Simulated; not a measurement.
With the unnamed program at the r²SCAN level (PAW), C in the diamond structure (Fd-3m) relaxes to a = 3.560 Å. C has 4 nearest neighbours from 1.54 Å (tetrahedral).

The Kohn–Sham gap is 4.36 eV (indirect). The valence maximum lies at Γ and the conduction minimum on the Γ–X line, 72 % of the way from Γ (6 equivalent valleys).

Measured, for comparison: gap (eV) 5.48 [0 K or low temperature; as given in arXiv:1206.3780] against 4.36; a (Å) 3.553 [static lattice; 0 K; as given in Daniel Mejia-Rodriguez, S. B. Trickey, Physical review. B. (2018), arXiv:1807.09216] against 3.560. The calculation is for a static lattice.

The r²SCAN relaxation kept the symmetry of its start.

Potentials: the later of the program's two PAW sets.
